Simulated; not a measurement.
# BH2 (doublet): correlated methods under varied settings at distance B1–H2 = 4.139 Å

What do other methods and options give for BH2 (doublet) at this geometry, and how long do they take?

Method: the settings change from run to run; program: unnamed code, Gaussian basis.

15 further runs of the same task are left out: 11 that didn't finish, 4 set aside as unsound or not needed.

### Step 1. The geometry

The geometry derives from a PBE0/def2-TZVP stationary point (not a proven minimum). One bond is set to the value named and the two fragments are kept rigid.

3 atoms, charge 0, spin multiplicity 2.

Atoms are counted from 1 here; the program's logs count them from 0.

Bond lengths: B1–H3 1.191 Å.

Geometry (Å):

```xyz
3
BH2
B     0.0000   -0.1790    0.2094
H     0.0000    1.5898   -3.5326
H     0.0000    0.3301    1.2864
```

### Step 2. BCCD on ROHF/aug-cc-pVDZ

The input, in.yaml:

```yaml
crystal:
  periodic: [false, false, false]
  atoms:
    - {symbol: B, position_ang: [0.000000, -0.178993, 0.209418]}
    - {symbol: H, position_ang: [0.000000, 1.589767, -3.532615]}
    - {symbol: H, position_ang: [0.000000, 0.330080, 1.286426]}
basis:
  gaussian: {orbitals: aug-cc-pVDZ}
magnetization: {spin_polarized: false, initial_magnetization: 1}
correlation: {method: bccd, electrons: outside_noble_gas}
```

On the command line:

```console
> dft run in.yaml --threads 1 --pin off --events-out ev --progress --plain --max-ram 2393MiB
```

Log:

```text
Functional definition: HF
  name "HF"
  cite "Fock, Z. Phys. 61, 126 (1930) doi:10.1007/BF01340294"
  parent pbe
  exchange = exact_x
  correlation = 0
398 factors; integrals over basis functions are off by at most 5.5e-4 eV
mean field evaluation 1: about -695.2326 eV, gradient 9.4e0 eV
mean field evaluation 2: about -695.2321 eV, gradient 9.4e0 eV
mean field evaluation 4: about -697.2580 eV, gradient 1.6e0 eV
mean field evaluation 8: about -697.2916 eV, gradient 5.6e-4 eV
mean field evaluation 16: about -697.2923 eV, gradient 1.9e-1 eV
mean field evaluation 32: about -690.1717 eV, gradient 1.1e1 eV
mean field evaluation 64: about -687.3574 eV, gradient 2.0e1 eV
mean field -697.29155058 eV, -25.6249918427 hartree, gradient 7.6e-7 eV, S^2 0.750000; 2 other end points of the search recorded, 0 dependent functions left out
mean field evaluation 96: about -697.4698 eV, gradient 3.0e-4 eV
mean field evaluation 128: about -697.4698 eV, gradient 1.2e-2 eV
mean field evaluation 160: about -697.4600 eV, gradient 4.3e-1 eV
1 core orbitals not correlated: weight in the atoms' cores, before any rotation towards them, 1.000 or more for the frozen orbitals, at most 0.000 for the correlated occupied ones
reference -697.29155058 eV, -25.6249918427 hartree; 3, 2 occupied and 37, 38 virtual orbitals, 398 factors
second order -1.69244599 eV of doubles, -0.00009492 eV of singles
cycle   1  -2.14326268 eV  change   -4.5e-1 eV  update   6.6e-2
cycle   2  -2.40772690 eV  change   -2.6e-1 eV  update   3.4e-2
cycle   3  -2.42958316 eV  change   -2.2e-2 eV  update   1.1e-2
cycle   4  -2.43413603 eV  change   -4.6e-3 eV  update   3.1e-3
cycle   5  -2.43353777 eV  change    6.0e-4 eV  update   1.3e-3
cycle   6  -2.43328583 eV  change    2.5e-4 eV  update   5.1e-4
cycle   7  -2.43367392 eV  change   -3.9e-4 eV  update   1.8e-4
cycle   8  -2.43370210 eV  change   -2.8e-5 eV  update   1.1e-4
cycle   9  -2.43359754 eV  change    1.0e-4 eV  update   9.5e-5
cycle  10  -2.43365960 eV  change   -6.2e-5 eV  update   7.5e-5
cycle  11  -2.43365459 eV  change    5.0e-6 eV  update   4.4e-5
cycle  12  -2.43366640 eV  change   -1.2e-5 eV  update   1.5e-5
cycle  13  -2.43365273 eV  change    1.4e-5 eV  update   6.7e-6
cycle  14  -2.43365077 eV  change    2.0e-6 eV  update   4.8e-6
Total energy: -699.72520135 eV, -25.7144268588 hartree
```

It took 0.78 s on 1 thread of Arm Neoverse V2, shared host.

From the report: correlation -2.4337 eV; largest double amplitude 0.06.

### Step 3. BCCD on ROHF/aug-cc-pVDZ

Edit in.yaml of step 2 so:

```diff
@@ -9,2 +9,2 @@
 magnetization: {spin_polarized: false, initial_magnetization: 1}
-correlation: {method: bccd, electrons: outside_noble_gas}
+correlation: {method: bccd, electrons: valence}
```

Same command.

Log:

```text
Functional definition: HF
  name "HF"
  cite "Fock, Z. Phys. 61, 126 (1930) doi:10.1007/BF01340294"
  parent pbe
  exchange = exact_x
  correlation = 0
398 factors; integrals over basis functions are off by at most 5.5e-4 eV
mean field evaluation 1: about -695.2326 eV, gradient 9.4e0 eV
mean field evaluation 2: about -695.2321 eV, gradient 9.4e0 eV
mean field evaluation 4: about -697.2580 eV, gradient 1.6e0 eV
mean field evaluation 8: about -697.2916 eV, gradient 5.6e-4 eV
mean field evaluation 16: about -697.2923 eV, gradient 1.9e-1 eV
mean field evaluation 32: about -690.1717 eV, gradient 1.1e1 eV
mean field evaluation 64: about -687.3574 eV, gradient 2.0e1 eV
mean field -697.29155058 eV, -25.6249918427 hartree, gradient 7.6e-7 eV, S^2 0.750000; 2 other end points of the search recorded, 0 dependent functions left out
mean field evaluation 96: about -697.4698 eV, gradient 3.0e-4 eV
mean field evaluation 128: about -697.4698 eV, gradient 1.2e-2 eV
mean field evaluation 160: about -697.4600 eV, gradient 4.3e-1 eV
1 core orbitals not correlated: weight in the atoms' cores, before any rotation towards them, 1.000 or more for the frozen orbitals, at most 0.000 for the correlated occupied ones
reference -697.29155058 eV, -25.6249918427 hartree; 3, 2 occupied and 37, 38 virtual orbitals, 398 factors
second order -1.69244599 eV of doubles, -0.00009492 eV of singles
cycle   1  -2.14326268 eV  change   -4.5e-1 eV  update   6.6e-2
cycle   2  -2.40772690 eV  change   -2.6e-1 eV  update   3.4e-2
cycle   3  -2.42958316 eV  change   -2.2e-2 eV  update   1.1e-2
cycle   4  -2.43413603 eV  change   -4.6e-3 eV  update   3.1e-3
cycle   5  -2.43353777 eV  change    6.0e-4 eV  update   1.3e-3
cycle   6  -2.43328583 eV  change    2.5e-4 eV  update   5.1e-4
cycle   7  -2.43367392 eV  change   -3.9e-4 eV  update   1.8e-4
cycle   8  -2.43370210 eV  change   -2.8e-5 eV  update   1.1e-4
cycle   9  -2.43359754 eV  change    1.0e-4 eV  update   9.5e-5
cycle  10  -2.43365960 eV  change   -6.2e-5 eV  update   7.5e-5
cycle  11  -2.43365459 eV  change    5.0e-6 eV  update   4.4e-5
cycle  12  -2.43366640 eV  change   -1.2e-5 eV  update   1.5e-5
cycle  13  -2.43365273 eV  change    1.4e-5 eV  update   6.7e-6
cycle  14  -2.43365077 eV  change    2.0e-6 eV  update   4.8e-6
Total energy: -699.72520135 eV, -25.7144268588 hartree
```

Run time: 0.75 s. Hardware: 1 thread of Arm Neoverse V2, shared host.

From the report: correlation -2.4337 eV; largest double amplitude 0.06.

### Step 4. MRCISD+Q(relaxed)(3,3)/def2-mTZVP

Edit in.yaml of step 3 so:

```diff
@@ -7,4 +7,4 @@
 basis:
-  gaussian: {orbitals: aug-cc-pVDZ}
+  gaussian: {orbitals: def2-mTZVP}
 magnetization: {spin_polarized: false, initial_magnetization: 1}
-correlation: {method: bccd, electrons: valence}
+correlation: {method: fic_mrcisd_q_relaxed, electrons: outside_noble_gas, active_space: {window: {electrons: 3, orbitals: 3}}}
```

Same command.

Log:

```text
Functional definition: HF
  name "HF"
  cite "Fock, Z. Phys. 61, 126 (1930) doi:10.1007/BF01340294"
  parent pbe
  exchange = exact_x
  correlation = 0
247 factors; integrals over basis functions are off by at most 1.0e-3 eV
mean field evaluation 1: about -694.2152 eV, gradient 1.1e1 eV
mean field evaluation 2: about -694.2141 eV, gradient 1.1e1 eV
mean field evaluation 4: about -697.2623 eV, gradient 2.8e0 eV
mean field evaluation 8: about -697.3427 eV, gradient 1.3e-1 eV
mean field evaluation 16: about -697.3010 eV, gradient 2.9e0 eV
mean field -697.34293436 eV, -25.6268801619 hartree, gradient 2.1e-6 eV, S^2 0.750000; 1 other end points of the search recorded, 0 dependent functions left out
reference -697.34293436 eV, -25.6268801619 hartree; 4, 3 occupied and 21, 22 virtual orbitals, 247 factors
state -697.87680432 eV, -25.6464995209 hartree
contracted CI cycle   1: correlation 0.00000000 eV, 0.0000000000 hartree, residual 9.19e0 eV
contracted CI cycle   2: correlation -1.38725234 eV, -0.0509805830 hartree, residual 2.27e0 eV
contracted CI cycle   3: correlation -1.50036657 eV, -0.0551374544 hartree, residual 1.09e0 eV
contracted CI cycle   4: correlation -1.52788595 eV, -0.0561487732 hartree, residual 6.58e-1 eV
contracted CI cycle   5: correlation -1.54027746 eV, -0.0566041526 hartree, residual 3.98e-1 eV
contracted CI cycle   6: correlation -1.54454564 eV, -0.0567610054 hartree, residual 2.04e-1 eV
contracted CI cycle   7: correlation -1.54533561 eV, -0.0567900363 hartree, residual 6.39e-2 eV
contracted CI cycle   8: correlation -1.54541264 eV, -0.0567928669 hartree, residual 2.40e-2 eV
contracted CI cycle   9: correlation -1.54542359 eV, -0.0567932694 hartree, residual 9.38e-3 eV
contracted CI cycle  10: correlation -1.54542545 eV, -0.0567933379 hartree, residual 3.92e-3 eV
contracted CI cycle  11: correlation -1.54542575 eV, -0.0567933489 hartree, residual 1.52e-3 eV
contracted CI cycle  12: correlation -1.54542580 eV, -0.0567933507 hartree, residual 6.81e-4 eV
state -697.87680432 eV, -25.6464995209 hartree; corrected -699.49895880 eV, -25.7061125984 hartree
Total energy: -699.49895880 eV, -25.7061125984 hartree
```

It took 0.39 s on 1 thread of Arm Neoverse V2, shared host.

From the report: 9 determinants; active occupations 1.91, 1.00, 0.09.

### Step 5. MP2 on UHF/def2-mTZVP

The input, in.yaml:

```yaml
crystal:
  periodic: [false, false, false]
  atoms:
    - {symbol: B, position_ang: [0.000000, -0.178993, 0.209418]}
    - {symbol: H, position_ang: [0.000000, 1.589767, -3.532615]}
    - {symbol: H, position_ang: [0.000000, 0.330080, 1.286426]}
basis:
  gaussian: {orbitals: def2-mTZVP}
magnetization: {spin_polarized: true, initial_magnetization: 1}
hamiltonian: {pseudopotentials: {relativity: none}}
correlation: {method: mp2, electrons: outside_noble_gas}
```

The command is unchanged.

Log:

```text
Functional definition: HF
  name "HF"
  cite "Fock, Z. Phys. 61, 126 (1930) doi:10.1007/BF01340294"
  parent pbe
  exchange = exact_x
  correlation = 0
247 factors; integrals over basis functions are off by at most 1.0e-3 eV
mean field evaluation 1: about -693.8793 eV, gradient 1.0e1 eV
mean field evaluation 2: about -693.8782 eV, gradient 1.0e1 eV
mean field evaluation 4: about -697.2006 eV, gradient 2.5e0 eV
mean field evaluation 8: about -697.3464 eV, gradient 1.7e-1 eV
mean field evaluation 16: about -697.5006 eV, gradient 4.2e-2 eV
mean field evaluation 32: about -694.0925 eV, gradient 1.0e1 eV
mean field evaluation 64: about -697.4996 eV, gradient 3.1e-2 eV
mean field evaluation 96: about -696.9857 eV, gradient 3.5e-1 eV
mean field evaluation 128: about -697.4951 eV, gradient 1.2e-2 eV
mean field evaluation 160: about -697.2029 eV, gradient 2.5e0 eV
mean field evaluation 192: about -697.5007 eV, gradient 1.5e-2 eV
mean field evaluation 224: about -697.5005 eV, gradient 6.2e-3 eV
mean field -697.50074978 eV, -25.6326797713 hartree, gradient 6.0e-6 eV, S^2 1.200222; 15 other end points of the search recorded, 0 dependent functions left out
1 core orbitals not correlated: weight in the atoms' cores, before any rotation towards them, 1.000 or more for the frozen orbitals, at most 0.000 for the correlated occupied ones
reference -697.50074978 eV, -25.6326797713 hartree; 3, 2 occupied and 21, 22 virtual orbitals, 247 factors
second order -1.18640220 eV of doubles, -0.00000000 eV of singles
Total energy: -698.68715197 eV, -25.6762792479 hartree
```

It took 0.27 s on 1 thread of Arm Neoverse V2, shared host.

From the report: ⟨S²⟩ of the determinant 1.200 (pure doublet: 0.75).

### Step 6. CCSD on ROHF/x2c-TZVPPall

The input, in.yaml:

```yaml
crystal:
  periodic: [false, false, false]
  atoms:
    - {symbol: B, position_ang: [0.000000, -0.178993, 0.209418]}
    - {symbol: H, position_ang: [0.000000, 1.589767, -3.532615]}
    - {symbol: H, position_ang: [0.000000, 0.330080, 1.286426]}
basis:
  gaussian: {orbitals: x2c-TZVPPall}
magnetization: {spin_polarized: false, initial_magnetization: 1}
correlation: {method: ccsd, electrons: outside_noble_gas}
```

Same command.

Log:

```text
Functional definition: HF
  name "HF"
  cite "Fock, Z. Phys. 61, 126 (1930) doi:10.1007/BF01340294"
  parent pbe
  exchange = exact_x
  correlation = 0
331 factors; integrals over basis functions are off by at most 1.2e-3 eV
mean field evaluation 1: about -694.5038 eV, gradient 1.1e1 eV
mean field evaluation 2: about -694.5037 eV, gradient 1.1e1 eV
mean field evaluation 4: about -697.5276 eV, gradient 2.8e0 eV
mean field evaluation 8: about -697.6058 eV, gradient 1.2e-1 eV
mean field evaluation 16: about -697.5271 eV, gradient 2.8e0 eV
mean field evaluation 32: about -684.7033 eV, gradient 3.7e0 eV
mean field evaluation 64: about -684.3184 eV, gradient 7.5e-2 eV
mean field evaluation 96: about -684.7577 eV, gradient 5.7e0 eV
mean field -697.60605802 eV, -25.6365497777 hartree, gradient 7.8e-6 eV, S^2 0.750000; 2 other end points of the search recorded, 0 dependent functions left out
mean field evaluation 128: about -697.7930 eV, gradient 5.9e-3 eV
mean field evaluation 160: about -696.3057 eV, gradient 5.8e0 eV
mean field evaluation 192: about -697.7894 eV, gradient 1.6e-2 eV
1 core orbitals not correlated: weight in the atoms' cores, before any rotation towards them, 1.000 or more for the frozen orbitals, at most 0.000 for the correlated occupied ones
reference -697.60605802 eV, -25.6365497777 hartree; 3, 2 occupied and 55, 56 virtual orbitals, 331 factors
second order -1.98593814 eV of doubles, -0.00008744 eV of singles
cycle   1  -2.39101605 eV  change   -4.0e-1 eV  update   6.3e-2
cycle   2  -2.63935067 eV  change   -2.5e-1 eV  update   3.3e-2
cycle   3  -2.66517940 eV  change   -2.6e-2 eV  update   1.1e-2
cycle   4  -2.66826637 eV  change   -3.1e-3 eV  update   3.1e-3
cycle   5  -2.66729801 eV  change    9.7e-4 eV  update   1.2e-3
cycle   6  -2.66749426 eV  change   -2.0e-4 eV  update   4.6e-4
cycle   7  -2.66774594 eV  change   -2.5e-4 eV  update   1.5e-4
cycle   8  -2.66773046 eV  change    1.5e-5 eV  update   8.8e-5
cycle   9  -2.66767371 eV  change    5.7e-5 eV  update   7.1e-5
cycle  10  -2.66771776 eV  change   -4.4e-5 eV  update   5.6e-5
cycle  11  -2.66772017 eV  change   -2.4e-6 eV  update   3.0e-5
cycle  12  -2.66771708 eV  change    3.1e-6 eV  update   1.3e-5
cycle  13  -2.66770612 eV  change    1.1e-5 eV  update   8.6e-6
cycle  14  -2.66770323 eV  change    2.9e-6 eV  update   7.0e-6
cycle  15  -2.66770775 eV  change   -4.5e-6 eV  update   5.2e-6
Total energy: -700.27376576 eV, -25.7345862291 hartree
Relativity: scalar
```

Wall time 1.1 s (1 thread of Arm Neoverse V2, shared host).

From the report: correlation -2.6677 eV; T1 0.012; largest double amplitude 0.10.

### Step 7. MRCISD+Q(relaxed)(5,7)/6-31G

Edit in.yaml of step 6 so:

```diff
@@ -7,4 +7,4 @@
 basis:
-  gaussian: {orbitals: x2c-TZVPPall}
+  gaussian: {orbitals: 6-31G}
 magnetization: {spin_polarized: false, initial_magnetization: 1}
-correlation: {method: ccsd, electrons: outside_noble_gas}
+correlation: {method: fic_mrcisd_q_relaxed, electrons: valence, active_space: {window: {electrons: 5, orbitals: 7}}}
```

The command is unchanged.

Log:

```text
Functional definition: HF
  name "HF"
  cite "Fock, Z. Phys. 61, 126 (1930) doi:10.1007/BF01340294"
  parent pbe
  exchange = exact_x
  correlation = 0
190 factors; integrals over basis functions are off by at most 2.7e-4 eV
mean field evaluation 1: about -689.5362 eV, gradient 1.4e1 eV
mean field evaluation 2: about -689.5349 eV, gradient 1.4e1 eV
mean field evaluation 4: about -696.4353 eV, gradient 6.5e0 eV
mean field evaluation 8: about -696.7915 eV, gradient 3.9e-1 eV
mean field evaluation 16: about -690.4373 eV, gradient 2.5e0 eV
mean field -696.79137824 eV, -25.6066108481 hartree, gradient 8.9e-7 eV, S^2 0.750000; 0 other end points of the search recorded, 0 dependent functions left out
reference -696.79137824 eV, -25.6066108481 hartree; 4, 3 occupied and 9, 10 virtual orbitals, 190 factors
state -698.26978960 eV, -25.6609414635 hartree
contracted CI cycle   1: correlation 0.00000000 eV, 0.0000000000 hartree, residual 3.09e0 eV
contracted CI cycle   2: correlation -0.18534783 eV, -0.0068114071 hartree, residual 8.61e-1 eV
contracted CI cycle   3: correlation -0.19947014 eV, -0.0073303925 hartree, residual 3.03e-1 eV
contracted CI cycle   4: correlation -0.20133888 eV, -0.0073990673 hartree, residual 1.11e-1 eV
contracted CI cycle   5: correlation -0.20158827 eV, -0.0074082324 hartree, residual 5.41e-2 eV
contracted CI cycle   6: correlation -0.20166639 eV, -0.0074111032 hartree, residual 2.53e-2 eV
contracted CI cycle   7: correlation -0.20168206 eV, -0.0074116790 hartree, residual 9.80e-3 eV
contracted CI cycle   8: correlation -0.20168433 eV, -0.0074117624 hartree, residual 3.39e-3 eV
contracted CI cycle   9: correlation -0.20168460 eV, -0.0074117723 hartree, residual 1.44e-3 eV
contracted CI cycle  10: correlation -0.20168468 eV, -0.0074117753 hartree, residual 9.51e-4 eV
state -698.26978960 eV, -25.6609414635 hartree; corrected -698.47241514 eV, -25.6683878146 hartree
Total energy: -698.47241514 eV, -25.6683878146 hartree
```

It took 1.3 s on 1 thread of Arm Neoverse V2, shared host.

From the report: 390 determinants; active occupations 1.98, 1.87, 1.00, 0.06, 0.06, 0.02, 0.01.

### Step 8. NEVPT2(1,6)/def2-SVP

The input, in.yaml:

```yaml
crystal:
  periodic: [false, false, false]
  atoms:
    - {symbol: B, position_ang: [0.000000, -0.178993, 0.209418]}
    - {symbol: H, position_ang: [0.000000, 1.589767, -3.532615]}
    - {symbol: H, position_ang: [0.000000, 0.330080, 1.286426]}
basis:
  gaussian: {orbitals: def2-SVP}
magnetization: {spin_polarized: false, initial_magnetization: 1}
correlation: {method: sc_nevpt2, electrons: valence, active_space: {window: {electrons: 1, orbitals: 6}, states: [{multiplicity: 2, weights: [1, 0.5, 0.5, 1]}]}}
```

Launched as before.

Log:

```text
Functional definition: HF
  name "HF"
  cite "Fock, Z. Phys. 61, 126 (1930) doi:10.1007/BF01340294"
  parent pbe
  exchange = exact_x
  correlation = 0
381 factors; integrals over basis functions are off by at most 1.5e-7 eV
mean field evaluation 1: about -691.9704 eV, gradient 1.2e1 eV
mean field evaluation 2: about -691.9704 eV, gradient 1.2e1 eV
mean field evaluation 4: about -696.3529 eV, gradient 4.2e0 eV
mean field evaluation 8: about -696.5517 eV, gradient 3.0e-1 eV
mean field -696.55308737 eV, -25.5978538201 hartree, gradient 6.1e-6 eV, S^2 0.750000; 1 other end points of the search recorded, 0 dependent functions left out
reference -696.55308737 eV, -25.5978538201 hartree; 4, 3 occupied and 20, 21 virtual orbitals, 381 factors
state -693.66848922 eV, -25.4918467933 hartree
state -690.17491582 eV, -25.3634603391 hartree
state -690.16876208 eV, -25.3632341932 hartree
state -682.62963564 eV, -25.0861764067 hartree
state -693.66848922 eV, -25.4918467933 hartree; corrected -696.78642239 eV, -25.6064287241 hartree
state -690.17491582 eV, -25.3634603391 hartree; corrected -694.07114646 eV, -25.5066441741 hartree
state -690.16876208 eV, -25.3632341932 hartree; corrected -694.10091522 eV, -25.5077381557 hartree
state -682.62963564 eV, -25.0861764067 hartree; corrected -685.74910861 eV, -25.2008149238 hartree
WARN: 2 active orbitals are nearly empty or full. The corrections depend on them more than the energy does, and are more stable in an active space without them
Total energy: -692.20718728 eV, -25.4381449376 hartree
```

Run time: 0.21 s. Hardware: 1 thread of Arm Neoverse V2, shared host.

From the report: 5 determinants; active occupations (of the averaged states) 0.33, 0.33, 0.17, 0.17, 0.00, 0.00. The report marks this result as in doubt.

(Part 1 of 2 ends here.)
